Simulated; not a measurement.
# AlH2F: one molecule under many settings

Aim: run AlH2F under a spread of inputs, and see what each costs and gives.

Computed with an electronic-structure code, Gaussian basis. Level: the settings change from run to run.

## (1) The molecule

The geometry comes from an earlier relaxation with PBE0-D4 in a triple-zeta def2 set; it is a stationary point.

SMILES `[F][AlH2]`, 4 atoms, charge 0, spin multiplicity 1.

Atoms are counted from 1 here; the program's logs count them from 0.

Bond lengths: F1–Al2 1.650 Å, Al2–H3 1.576 Å, Al2–H4 1.576 Å. Angles: F1–Al2–H3 117.0°, F1–Al2–H4 117.0°, H3–Al2–H4 126.1°.

## (2) wB97M-V/def2-TZVPP

Set apart from the defaults: charge -1, multiplicity 2, high accuracy, the search for lower states set to off.

Contents of in.yaml:

```yaml
crystal:
  periodic: [false, false, false]
  atoms:
    - {symbol: F, position_ang: [-0.330317, -0.029967, 1.551872]}
    - {symbol: Al, position_ang: [0.026202, -0.014763, -0.058872]}
    - {symbol: H, position_ang: [-0.405822, -1.276273, -0.898294]}
    - {symbol: H, position_ang: [0.765436, 1.260705, -0.615106]}
basis:
  gaussian: {orbitals: def2-TZVPP}
total_charge: -1
magnetization: {spin_polarized: true, initial_magnetization: 1}
hamiltonian: {xc: {name: wB97M-V}}
accuracy: high
scf: {lower_state_search: off}
```

On the command line:

```console
$ dft run in.yaml --threads 4 --pin off --events-out ev --progress --plain --max-ram 10444MiB
```

What it wrote:

```text
Functional definition: wB97M-V
  name "wB97M-V"
  cite "Mardirossian & Head-Gordon, J. Chem. Phys. 144, 214110 (2016) doi:10.1063/1.4952647"
  cite "Becke, J. Chem. Phys. 107, 8554 (1997) doi:10.1063/1.475007"
  cite "Vydrov & Van Voorhis, J. Chem. Phys. 133, 244103 (2010) doi:10.1063/1.3521275"
  # Of w^i u^j: cxij and so on, Table III.
  parameter omega = 0.3/bohr
  parameter cx = 0.15
  parameter cx01 = 1.007
  parameter cx10 = 0.259
  parameter css00 = 0.443
  parameter css04 = -1.437
  parameter css10 = -4.535
  parameter css20 = -3.390
  parameter css43 = 4.278
  parameter cos00 = 1.000
  parameter cos10 = 1.358
  parameter cos20 = 2.924
  parameter cos21 = -8.812
  parameter cos60 = -1.390
  parameter cos61 = 9.142
  parameter b = 6.0
  parameter c = 0.01
  gx(w, u) = 1 - cx + cx01*u + cx10*w
  gss(w, u) = css00 + css04*u^4 + css10*w + css20*w^2 + css43*w^4*u^3
  gos(w, u) = cos00 + cos10*w + (cos20 + cos21*u)*w^2 + (cos60 + cos61*u)*w^6
  exchange = spin_sum(e_x_unif_sr(omega)*gx(b97_w, b97_u_x)) + cx*exact_x_sr(omega) + exact_x_lr(omega)
  correlation = spin_sum(e_c_pw_mod_same_spin*gss(b97_w, b97_u_same))
      + integral(e_c_pw_mod_opposite_spin*gos(b97_w_opposite, b97_u_opposite)) + vv10(b, c)
these checks for a lower state are left out or cut short: stability, starts, cluster_reference, orbital_swaps, neighbouring_geometries, increment
1578 factors; integrals over basis functions are off by at most 3.9e-9 eV
289 factors; integrals over basis functions are off by at most 2.1e-9 eV
mean field evaluation 1: about -9345.0951 eV, gradient 2.6e1 eV
mean field evaluation 2: about -9345.2849 eV, gradient 3.1e1 eV
mean field evaluation 4: about -9347.4832 eV, gradient 5.0e-1 eV
mean field evaluation 8: about -9347.5209 eV, gradient 4.8e-2 eV
mean field evaluation 16: about -9347.5209 eV, gradient 7.6e-5 eV
mean field evaluation 32: about -9347.5209 eV, gradient 2.0e-8 eV
mean field -9347.52094403 eV, -343.5150587157 hartree, gradient 2.0e-8 eV, S^2 0.751832; 0 other end points of the search recorded, 0 dependent functions left out
reference -9347.52094753 eV, -343.5150588445 hartree; 13, 12 occupied and 88, 89 virtual orbitals, 1578 factors
Total energy: -9347.52094753 eV, -343.5150588445 hartree
Checks for a lower state left out: stability, starts, cluster_reference, orbital_swaps, neighbouring_geometries, increment
```

Wall time 12 s (4 threads of Arm Neoverse V1, shared host); peak memory 0.31 GiB.

⟨S²⟩ 0.752.

## (3) CCSDT/def2-SVPD

This run has density fitting with cc-pVTZ-jkfit.

Edit in.yaml of step 2 so:

```diff
@@ -8,7 +8,4 @@
 basis:
-  gaussian: {orbitals: def2-TZVPP}
-total_charge: -1
-magnetization: {spin_polarized: true, initial_magnetization: 1}
-hamiltonian: {xc: {name: wB97M-V}}
-accuracy: high
-scf: {lower_state_search: off}
+  gaussian: {orbitals: def2-SVPD, fitting: {mean_field: cc-pVTZ-jkfit}}
+hamiltonian: {xc: {name: HF}}
+correlation: {method: ccsdt}
```

Launched as before.

What it wrote:

```text
Functional definition: HF
  name "HF"
  cite "Fock, Z. Phys. 61, 126 (1930) doi:10.1007/BF01340294"
  parent pbe
  exchange = exact_x
  correlation = 0
260 factors; integrals over basis functions are off by at most 2.4e-1 eV
mean field evaluation 1: about -9316.2963 eV, gradient 3.0e1 eV
mean field evaluation 2: about -9317.4155 eV, gradient 2.0e1 eV
mean field evaluation 4: about -9318.0185 eV, gradient 1.9e-1 eV
mean field evaluation 8: about -9317.4153 eV, gradient 2.0e1 eV
mean field -9318.01873775 eV, -342.4308726324 hartree, gradient 2.7e-6 eV, S^2 0.000000; 0 other end points of the search recorded, 0 dependent functions left out
6 core orbitals not correlated: weight in the atoms' cores, before any rotation towards them, 1.000 or more for the frozen orbitals, at most 0.000 for the correlated occupied ones
reference -9318.01873775 eV, -342.4308726324 hartree; 6, 6 occupied and 51, 51 virtual orbitals, 260 factors
second order -7.35884104 eV of doubles, -0.00000000 eV of singles
cycle   1  -7.54480658 eV  change   -1.9e-1 eV  update   8.5e-2
cycle   2  -7.83027939 eV  change   -2.9e-1 eV  update   4.4e-2
cycle   3  -7.98787538 eV  change   -1.6e-1 eV  update   1.8e-2
cycle   4  -7.98603908 eV  change    1.8e-3 eV  update   5.8e-3
cycle   5  -7.98003923 eV  change    6.0e-3 eV  update   3.2e-3
cycle   6  -7.98216109 eV  change   -2.1e-3 eV  update   9.6e-4
cycle   7  -7.98308964 eV  change   -9.3e-4 eV  update   4.7e-4
cycle   8  -7.98287425 eV  change    2.2e-4 eV  update   1.7e-4
cycle   9  -7.98274330 eV  change    1.3e-4 eV  update   7.2e-5
cycle  10  -7.98277733 eV  change   -3.4e-5 eV  update   2.4e-5
cycle  11  -7.98276211 eV  change    1.5e-5 eV  update   1.1e-5
cycle  12  -7.98276114 eV  change    9.7e-7 eV  update   5.7e-6
cycle  13  -7.98276163 eV  change   -4.9e-7 eV  update   1.9e-6
cycle  14  -7.98276241 eV  change   -7.8e-7 eV  update   9.0e-7
Total energy: -9326.00150016 eV, -342.7242337401 hartree
```

Run time: 4 s. Hardware: 4 threads of Arm Neoverse V1, shared host; peak memory 0.29 GiB.

T1 0.013.

## (4) wB97M-V/6-31G*

Options: charge -1, multiplicity 2, high accuracy, the search for lower states set to full.

Edit in.yaml of step 3 so:

```diff
@@ -8,4 +8,8 @@
 basis:
-  gaussian: {orbitals: def2-SVPD, fitting: {mean_field: cc-pVTZ-jkfit}}
-hamiltonian: {xc: {name: HF}}
-correlation: {method: ccsdt}
+  gaussian: {orbitals: "6-31G*"}
+total_charge: -1
+magnetization: {spin_polarized: true, initial_magnetization: 1}
+hamiltonian: {xc: {name: wB97M-V}}
+accuracy: high
+scf: {lower_state_search: full}
+output: {forces: true}
```

Same command.

What it wrote:

```text
Functional definition: wB97M-V
  name "wB97M-V"
  cite "Mardirossian & Head-Gordon, J. Chem. Phys. 144, 214110 (2016) doi:10.1063/1.4952647"
  cite "Becke, J. Chem. Phys. 107, 8554 (1997) doi:10.1063/1.475007"
  cite "Vydrov & Van Voorhis, J. Chem. Phys. 133, 244103 (2010) doi:10.1063/1.3521275"
  # Of w^i u^j: cxij and so on, Table III.
  parameter omega = 0.3/bohr
  parameter cx = 0.15
  parameter cx01 = 1.007
  parameter cx10 = 0.259
  parameter css00 = 0.443
  parameter css04 = -1.437
  parameter css10 = -4.535
  parameter css20 = -3.390
  parameter css43 = 4.278
  parameter cos00 = 1.000
  parameter cos10 = 1.358
  parameter cos20 = 2.924
  parameter cos21 = -8.812
  parameter cos60 = -1.390
  parameter cos61 = 9.142
  parameter b = 6.0
  parameter c = 0.01
  gx(w, u) = 1 - cx + cx01*u + cx10*w
  gss(w, u) = css00 + css04*u^4 + css10*w + css20*w^2 + css43*w^4*u^3
  gos(w, u) = cos00 + cos10*w + (cos20 + cos21*u)*w^2 + (cos60 + cos61*u)*w^6
  exchange = spin_sum(e_x_unif_sr(omega)*gx(b97_w, b97_u_x)) + cx*exact_x_sr(omega) + exact_x_lr(omega)
  correlation = spin_sum(e_c_pw_mod_same_spin*gss(b97_w, b97_u_same))
      + integral(e_c_pw_mod_opposite_spin*gos(b97_w_opposite, b97_u_opposite)) + vv10(b, c)
714 factors; integrals over basis functions are off by at most 3.5e-9 eV
222 factors; integrals over basis functions are off by at most 2.0e-9 eV
mean field evaluation 1: about -9343.2727 eV, gradient 2.3e1 eV
mean field evaluation 2: about -9343.3084 eV, gradient 2.3e1 eV
mean field evaluation 4: about -9345.1286 eV, gradient 1.2e0 eV
mean field evaluation 8: about -9345.1444 eV, gradient 2.6e-2 eV
mean field evaluation 16: about -9345.1444 eV, gradient 3.2e-5 eV
mean field evaluation 32: about -9341.6740 eV, gradient 2.2e1 eV
mean field evaluation 64: about -9344.9790 eV, gradient 4.9e0 eV
mean field -9345.14437860 eV, -343.4277215471 hartree, gradient 6.5e-8 eV, S^2 0.751553; 2 other end points of the search recorded, 0 dependent functions left out
the calculation of the forces begins
reference -9345.14438219 eV, -343.4277216792 hartree; 13, 12 occupied and 25, 26 virtual orbitals, 714 factors
Total energy: -9345.14438219 eV, -343.4277216792 hartree
Atom 0 at    -0.330317    -0.029967     1.551872 Å, force    -0.350970    -0.014250     1.579255 eV/Å
Atom 1 at     0.026202    -0.014763    -0.058872 Å, force     0.273665     0.009073    -1.213150 eV/Å
Atom 2 at    -0.405822    -1.276273    -0.898294 Å, force    -0.098234    -0.293912    -0.216149 eV/Å
Atom 3 at     0.765436     1.260705    -0.615106 Å, force     0.175539     0.299089    -0.149956 eV/Å
Dipole moment:    -0.077510    -0.002824     0.345879 e Å
```

Run time: 14 s. Hardware: 4 threads of Arm Neoverse V1, shared host; peak memory 0.49 GiB.

Largest force 1.618 eV/Å, ⟨S²⟩ 0.752.

## (5) B3LYP5/pcseg-2

Set apart from the defaults: atoms shaken by 0.03 Å, a grid of angular degree 11, relativity set to scalar, high accuracy.

Contents of in.yaml:

```yaml
crystal:
  periodic: [false, false, false]
  atoms:
    - {symbol: F, position_ang: [-0.315520, 0.008310, 1.562944]}
    - {symbol: Al, position_ang: [-0.010580, -0.013647, -0.067565]}
    - {symbol: H, position_ang: [-0.385016, -1.302865, -0.886675]}
    - {symbol: H, position_ang: [0.713142, 1.277080, -0.583921]}
basis:
  gaussian: {orbitals: pcseg-2, final_grid: {core_spheres: 5, valence_spheres: 4, degree: 11}}
hamiltonian: {xc: {name: B3LYP5}, pseudopotentials: {relativity: scalar}}
accuracy: high
output: {forces: true}
```

Launched as before.

What it wrote:

```text
Functional definition: B3LYP5
  name "B3LYP5"
  cite "Stephens, Devlin, Chabalowski & Frisch, J. Phys. Chem. 98, 11623 (1994) doi:10.1021/j100096a001"
  cite "Becke, Phys. Rev. A 38, 3098 (1988) doi:10.1103/PhysRevA.38.3098"
  cite "Lee, Yang & Parr, Phys. Rev. B 37, 785 (1988) doi:10.1103/PhysRevB.37.785"
  cite "Vosko, Wilk & Nusair, Can. J. Phys. 58, 1200 (1980) doi:10.1139/p80-159"
  parameter a0 = 0.2
  parameter ax = 0.72
  parameter ac = 0.81
  exchange = (1 - a0 - ax)*slater_x + ax*b88_x + a0*exact_x
  correlation = (1 - ac)*vwn5_c + ac*lyp_c
1517 factors; integrals over basis functions are off by at most 3.7e-9 eV
mean field evaluation 1: about -9358.4186 eV, gradient 4.1e1 eV
mean field evaluation 2: about -9351.5355 eV, gradient 8.1e1 eV
mean field evaluation 4: about -9361.0019 eV, gradient 6.5e-1 eV
mean field evaluation 8: about -9360.9742 eV, gradient 3.0e-2 eV
mean field evaluation 16: about -9360.9742 eV, gradient 2.6e-7 eV
mean field -9360.97420374 eV, -344.0094568913 hartree, gradient 2.5e-8 eV, S^2 0.000000; 0 other end points of the search recorded, 0 dependent functions left out
the calculation of the forces begins
reference -9360.97422590 eV, -344.0094577057 hartree; 12, 12 occupied and 80, 80 virtual orbitals, 1517 factors
Total energy: -9360.97422590 eV, -344.0094577057 hartree
Relativity: scalar
Atom 0 at    -0.315520     0.008310     1.562944 Å, force    -0.058417    -0.088099    -0.142618 eV/Å
Atom 1 at    -0.010580    -0.013647    -0.067565 Å, force     0.127968     0.029972     0.208395 eV/Å
Atom 2 at    -0.385016    -1.302865    -0.886675 Å, force    -0.025857     0.084940     0.043158 eV/Å
Atom 3 at     0.713142     1.277080    -0.583921 Å, force    -0.043694    -0.026813    -0.108935 eV/Å
Dipole moment:     0.024731    -0.017942    -0.333085 e Å
```

Run time: 1.1 s. Hardware: 4 threads of Arm Neoverse V1, shared host.

Largest force 0.246 eV/Å, dipole 1.61 D.

(Part 1 of 2 ends here.)
